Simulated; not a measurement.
**BH4 (doublet): wave-function methods side by side at distance B1–H4 along a hydrogen transfer = 1.704 Å, cc-pVTZ**

How much of the correlation energy of BH4 (doublet) does each wave-function method recover here?

Computed with an electronic-structure code, Gaussian basis. Level: cc-pVTZ, core rule «outside noble gas», up to 1 orbitals frozen.

The runs, in order: UHF; CCSD(T) on ROHF; CCSD(T) on UHF; BCCD(T) on ROHF; CCSDT(Q) on ROHF; CCSDT(Q) on UHF; CASSCF and MRCISD+Q, 3 electrons in 3 orbitals; CASSCF and NEVPT2, 3 electrons in 3 orbitals; CASSCF and MRCISD+Q, 7 electrons in 8 orbitals; CASSCF and MRCISD+Q(relaxed), 7 electrons in 8 orbitals; CASSCF and NEVPT2, 7 electrons in 8 orbitals.

3 further runs of the same task are left out: 3 for a known fault of the program.

### 1 The system

The geometry derives from fragments relaxed apart (PBE0/def2-TZVP) and kept rigid, so it is no stationary point. A hydrogen atom is moved between rigid fragments.

5 atoms, charge 0, spin multiplicity 2.

Atoms are counted from 1 here; the program's logs count them from 0.

Bond lengths: B1–H2 1.193 Å, B1–H3 1.193 Å, H4–H5 0.745 Å. Angles: H2–B1–H3 120.0°.

As a file:

```
B    -0.2010    0.0000    0.0000
H    -0.7977    1.0336    0.0000
H    -0.7977   -1.0336    0.0000
H     1.5030    0.0000    0.0000
H     2.2480    0.0000    0.0000
```

In the tables R marks a restricted open-shell determinant and U an unrestricted one; 'pair' is the active space of 3 electrons in 3 orbitals; 'valence' is the active space of 7 electrons in 8 orbitals; energies count from the table's Hartree-Fock row.

### 2 UHF

File in.yaml:

```yaml
crystal:
  periodic: [false, false, false]
  atoms:
    - {symbol: B, position_ang: [-0.200976, 0.000000, 0.000000]}
    - {symbol: H, position_ang: [-0.797709, 1.033571, 0.000000]}
    - {symbol: H, position_ang: [-0.797709, -1.033571, 0.000000]}
    - {symbol: H, position_ang: [1.503024, 0.000000, 0.000000]}
    - {symbol: H, position_ang: [2.248024, 0.000000, 0.000000]}
basis:
  gaussian: {orbitals: cc-pVTZ}
magnetization: {spin_polarized: true, initial_magnetization: 1}
hamiltonian: {xc: hf}
output: {orbitals: {seedname: orbitals}}
```

Run with:

```sh
$ dft run in.yaml --threads 1 --pin off --events-out ev --progress --plain --max-ram 4096MiB --backend cpu
```

The program printed:

```text
Functional definition: HF
  name "HF"
  cite "Fock, Z. Phys. 61, 126 (1930) doi:10.1007/BF01340294"
  parent pbe
  exchange = exact_x
  correlation = 0
493 factors; their error is unknown
mean field evaluation 1: about -730.1779 eV, gradient 8.3e0 eV
mean field evaluation 2: about -730.9185 eV, gradient 3.0e0 eV
mean field evaluation 4: about -731.0557 eV, gradient 3.1e-1 eV
mean field evaluation 8: about -731.0644 eV, gradient 1.4e-1 eV
mean field evaluation 16: about -730.4303 eV, gradient 4.3e0 eV
mean field evaluation 32: about -729.9686 eV, gradient 2.7e0 eV
mean field -731.06447527 eV, -26.8661239330 hartree, gradient 5.6e-5 eV, S^2 0.764600; 3 other end points of the search recorded, 0 dependent functions left out
reference -731.06447527 eV, -26.8661239330 hartree; 5, 4 occupied and 81, 82 virtual orbitals, 493 factors
Total energy: -731.06447527 eV, -26.8661239330 hartree
```

Run time: 0.83 s. Hardware: 1 thread of AMD EPYC 7R13, shared host.

From the report: ⟨S²⟩ of the determinant 0.765 (pure doublet: 0.75).

### 3 CCSD(T) on ROHF

in.yaml: that of step 2 with these lines changed.

```diff
@@ -10,4 +10,3 @@
   gaussian: {orbitals: cc-pVTZ}
-magnetization: {spin_polarized: true, initial_magnetization: 1}
-hamiltonian: {xc: hf}
-output: {orbitals: {seedname: orbitals}}
+magnetization: {spin_polarized: false, initial_magnetization: 1}
+correlation: {method: ccsd_t, electrons: outside_noble_gas}
```

The command is unchanged.

The program printed, shortened:

```text
Functional definition: HF
  name "HF"
  cite "Fock, Z. Phys. 61, 126 (1930) doi:10.1007/BF01340294"
  parent pbe
[...]
468 factors; integrals over basis functions are off by at most 2.0e-3 eV
[...]
mean field -730.94991876 eV, -26.8619140587 hartree, gradient 5.9e-6 eV, S^2 0.750000; 6 other end points of the search recorded, 0 dependent functions left out
[...]
determinant -730.94991876 eV, -26.8619140587 hartree, with singles and doubles -735.21903038 eV, -27.0188010171 hartree
determinant -729.95856790 eV, -26.8254825866 hartree, with singles and doubles -734.38998119 eV, -26.9883340214 hartree
1 core orbitals not correlated: weight in the atoms' cores, before any rotation towards them, 1.000 or more for the frozen orbitals, at most 0.000 for the correlated occupied ones
reference -730.94991876 eV, -26.8619140587 hartree; 4, 3 occupied and 81, 82 virtual orbitals, 468 factors
second order -3.35412049 eV of doubles, -0.05834727 eV of singles
cycle   1  -4.12970087 eV  change   -3.5e-1 eV  update   1.7e-2
[...]
cycle   8  -4.13858533 eV  change   -7.5e-6 eV  update   8.1e-6
perturbative correction -0.07730963 eV, -0.0028410766 hartree
Total energy: -735.16581372 eV, -27.0168453410 hartree
```

It took 3.6 s on 1 thread of AMD EPYC 7R13, shared host; peak memory 0.36 GiB.

From the report: correlation -4.2159 eV; T1 0.021; largest double amplitude 0.04.

### 4 CCSD(T) on UHF

in.yaml: that of step 3 with these lines changed.

```diff
@@ -10,3 +10,3 @@
   gaussian: {orbitals: cc-pVTZ}
-magnetization: {spin_polarized: false, initial_magnetization: 1}
+magnetization: {spin_polarized: true, initial_magnetization: 1}
 correlation: {method: ccsd_t, electrons: outside_noble_gas}
```

The command is unchanged.

The program printed, shortened:

```text
Functional definition: HF
  name "HF"
  cite "Fock, Z. Phys. 61, 126 (1930) doi:10.1007/BF01340294"
  parent pbe
[...]
468 factors; integrals over basis functions are off by at most 2.0e-3 eV
[...]
mean field -731.06447500 eV, -26.8661239231 hartree, gradient 1.9e-6 eV, S^2 0.764600; 4 other end points of the search recorded, 0 dependent functions left out
determinant -731.06447500 eV, -26.8661239231 hartree, with singles and doubles -735.21435083 eV, -27.0186290469 hartree
determinant -730.08619433 eV, -26.8301727713 hartree, with singles and doubles -734.38136740 eV, -26.9880174705 hartree
1 core orbitals not correlated: weight in the atoms' cores, before any rotation towards them, 1.000 or more for the frozen orbitals, at most 0.000 for the correlated occupied ones
reference -731.06447500 eV, -26.8661239231 hartree; 4, 3 occupied and 81, 82 virtual orbitals, 468 factors
second order -3.30007735 eV of doubles, -0.00000000 eV of singles
cycle   1  -4.01707641 eV  change   -3.4e-1 eV  update   1.7e-2
[...]
cycle   8  -4.02540421 eV  change   -3.2e-6 eV  update   8.1e-6
perturbative correction -0.07571938 eV, -0.0027826360 hartree
Total energy: -735.16559860 eV, -27.0168374353 hartree
```

Run time: 3.2 s. Hardware: 1 thread of AMD EPYC 7R13, shared host; peak memory 0.36 GiB.

From the report: ⟨S²⟩ of the determinant 0.765 (pure doublet: 0.75); correlation -4.1011 eV; T1 0.012; largest double amplitude 0.04.

### 5 BCCD(T) on ROHF

in.yaml: that of step 4 with these lines changed.

```diff
@@ -10,3 +10,3 @@
   gaussian: {orbitals: cc-pVTZ}
-magnetization: {spin_polarized: true, initial_magnetization: 1}
-correlation: {method: ccsd_t, electrons: outside_noble_gas}
+magnetization: {spin_polarized: false, initial_magnetization: 1}
+correlation: {method: bccd_t, electrons: outside_noble_gas}
```

Run with:

```sh
$ dft run in.yaml --threads 2 --pin off --events-out ev --progress --plain --max-ram 24576MiB --backend cuda --devices 0, --max-vram 18GiB
```

The program printed, shortened:

```text
Functional definition: HF
  name "HF"
  cite "Fock, Z. Phys. 61, 126 (1930) doi:10.1007/BF01340294"
  parent pbe
[...]
468 factors; integrals over basis functions are off by at most 2.0e-3 eV
[...]
mean field -730.94991876 eV, -26.8619140587 hartree, gradient 5.9e-6 eV, S^2 0.750000; 6 other end points of the search recorded, 0 dependent functions left out
[...]
determinant -730.94991876 eV, -26.8619140587 hartree, with singles and doubles -735.21902979 eV, -27.0188009953 hartree
determinant -729.95856790 eV, -26.8254825866 hartree, with singles and doubles -734.38998036 eV, -26.9883339909 hartree
1 core orbitals not correlated: weight in the atoms' cores, before any rotation towards them, 1.000 or more for the frozen orbitals, at most 0.000 for the correlated occupied ones
reference -730.94991876 eV, -26.8619140587 hartree; 4, 3 occupied and 81, 82 virtual orbitals, 468 factors
second order -3.35412049 eV of doubles, -0.05834727 eV of singles
cycle   1  -4.13326332 eV  change   -3.5e-1 eV  update   1.7e-2
[...]
cycle   9  -4.13717913 eV  change    1.1e-6 eV  update   3.8e-6
perturbative correction -0.07859148 eV, -0.0028881837 hartree
Total energy: -735.16568937 eV, -27.0168407711 hartree
```

It took 3.6 s on 1 × H100 (card shared with other runs) with 2 threads of AMD EPYC 7R13, shared host; peak host memory 0.81 GiB.

From the report: correlation -4.2158 eV; largest double amplitude 0.04.

### 6 CCSDT(Q) on ROHF

in.yaml: that of step 5 with these lines changed.

```diff
@@ -11,2 +11,2 @@
 magnetization: {spin_polarized: false, initial_magnetization: 1}
-correlation: {method: bccd_t, electrons: outside_noble_gas}
+correlation: {method: ccsdt_q, electrons: outside_noble_gas}
```

The command is unchanged.

The program printed, shortened:

```text
Functional definition: HF
  name "HF"
  cite "Fock, Z. Phys. 61, 126 (1930) doi:10.1007/BF01340294"
  parent pbe
[...]
1019 factors; integrals over basis functions are off by at most 2.2e-7 eV
[...]
mean field -730.94992234 eV, -26.8619141905 hartree, gradient 4.6e-6 eV, S^2 0.750000; 6 other end points of the search recorded, 0 dependent functions left out
[...]
determinant -730.94992234 eV, -26.8619141905 hartree, with singles and doubles -735.21904823 eV, -27.0188016731 hartree
determinant -729.95857604 eV, -26.8254828856 hartree, with singles and doubles -734.39000066 eV, -26.9883347368 hartree
1 core orbitals not correlated: weight in the atoms' cores, before any rotation towards them, 1.000 or more for the frozen orbitals, at most 0.000 for the correlated occupied ones
reference -730.94992234 eV, -26.8619141905 hartree; 4, 3 occupied and 81, 82 virtual orbitals, 1019 factors
second order -3.35413846 eV of doubles, -0.05834728 eV of singles
cycle   1  -3.92606910 eV  change   -5.1e-1 eV  update   5.5e-2
[...]
cycle  14  -4.23150376 eV  change    3.3e-7 eV  update   3.1e-7
perturbative correction -0.00139127 eV, -0.0000511283 hartree
Total energy: -735.18281738 eV, -27.0174702138 hartree
```

Wall time 7.5 s (1 × H100 (card shared with other runs) with 2 threads of AMD EPYC 7R13, shared host); peak host memory 0.83 GiB.

From the report: correlation -4.2329 eV; T1 0.021; largest double amplitude 0.04.

### 7 CCSDT(Q) on UHF

in.yaml: that of step 6 with these lines changed.

```diff
@@ -10,3 +10,3 @@
   gaussian: {orbitals: cc-pVTZ}
-magnetization: {spin_polarized: false, initial_magnetization: 1}
+magnetization: {spin_polarized: true, initial_magnetization: 1}
 correlation: {method: ccsdt_q, electrons: outside_noble_gas}
```

Launched as before.

The program printed, shortened:

```text
Functional definition: HF
  name "HF"
  cite "Fock, Z. Phys. 61, 126 (1930) doi:10.1007/BF01340294"
  parent pbe
[...]
1019 factors; integrals over basis functions are off by at most 2.2e-7 eV
[...]
mean field -731.06447861 eV, -26.8661240558 hartree, gradient 2.1e-6 eV, S^2 0.764600; 4 other end points of the search recorded, 0 dependent functions left out
determinant -731.06447861 eV, -26.8661240558 hartree, with singles and doubles -735.21436795 eV, -27.0186296760 hartree
determinant -730.08620211 eV, -26.8301730575 hartree, with singles and doubles -734.38138652 eV, -26.9880181732 hartree
1 core orbitals not correlated: weight in the atoms' cores, before any rotation towards them, 1.000 or more for the frozen orbitals, at most 0.000 for the correlated occupied ones
reference -731.06447861 eV, -26.8661240558 hartree; 4, 3 occupied and 81, 82 virtual orbitals, 1019 factors
second order -3.30009466 eV of doubles, -0.00000000 eV of singles
cycle   1  -3.81013509 eV  change   -5.1e-1 eV  update   5.4e-2
[...]
cycle  15  -4.11721895 eV  change    4.6e-7 eV  update   1.3e-7
perturbative correction -0.00145744 eV, -0.0000535600 hartree
Total energy: -735.18315501 eV, -27.0174826215 hartree
```

Wall time 8 s (1 × H100 (card shared with other runs) with 2 threads of AMD EPYC 7R13, shared host); peak host memory 0.83 GiB.

From the report: ⟨S²⟩ of the determinant 0.765 (pure doublet: 0.75); correlation -4.1187 eV; T1 0.012; largest double amplitude 0.04.

### 8 CASSCF and MRCISD+Q, 3 electrons in 3 orbitals

in.yaml: that of step 7 with these lines changed.

```diff
@@ -10,3 +10,3 @@
   gaussian: {orbitals: cc-pVTZ}
-magnetization: {spin_polarized: true, initial_magnetization: 1}
-correlation: {method: ccsdt_q, electrons: outside_noble_gas}
+magnetization: {spin_polarized: false, initial_magnetization: 1}
+correlation: {method: fic_mrcisd_q, electrons: outside_noble_gas, active_space: {window: {electrons: 3, orbitals: 3}}}
```

Same command.

The program printed, shortened:

```text
Functional definition: HF
  name "HF"
  cite "Fock, Z. Phys. 61, 126 (1930) doi:10.1007/BF01340294"
  parent pbe
[...]
468 factors; integrals over basis functions are off by at most 2.0e-3 eV
[...]
mean field -730.94991876 eV, -26.8619140587 hartree, gradient 5.9e-6 eV, S^2 0.750000; 6 other end points of the search recorded, 0 dependent functions left out
reference -730.94991876 eV, -26.8619140587 hartree; 5, 4 occupied and 81, 82 virtual orbitals, 468 factors
state -731.46943810 eV, -26.8810060425 hartree
contracted CI cycle   1: correlation 0.00000000 eV, 0.0000000000 hartree, residual 1.74e1 eV
contracted CI cycle   2: correlation -3.38326207 eV, -0.1243325878 hartree, residual 3.17e0 eV
contracted CI cycle   3: correlation -3.49096697 eV, -0.1282906701 hartree, residual 6.97e-1 eV
contracted CI cycle   4: correlation -3.49747502 eV, -0.1285298364 hartree, residual 2.11e-1 eV
contracted CI cycle   5: correlation -3.49806556 eV, -0.1285515381 hartree, residual 7.27e-2 eV
contracted CI cycle   6: correlation -3.49814188 eV, -0.1285543431 hartree, residual 3.25e-2 eV
contracted CI cycle   7: correlation -3.49815503 eV, -0.1285548262 hartree, residual 1.12e-2 eV
contracted CI cycle   8: correlation -3.49815649 eV, -0.1285548800 hartree, residual 3.71e-3 eV
contracted CI cycle   9: correlation -3.49815666 eV, -0.1285548861 hartree, residual 1.26e-3 eV
state -731.46943810 eV, -26.8810060425 hartree; corrected -735.17781827 eV, -27.0172865001 hartree
Total energy: -735.17781827 eV, -27.0172865001 hartree
```

Wall time 8 s (1 × H100 (card shared with other runs) with 2 threads of AMD EPYC 7R13, shared host); peak host memory 0.79 GiB.

From the report: 9 determinants; active occupations 1.98, 1.00, 0.02.

[end of part 1 of 2]
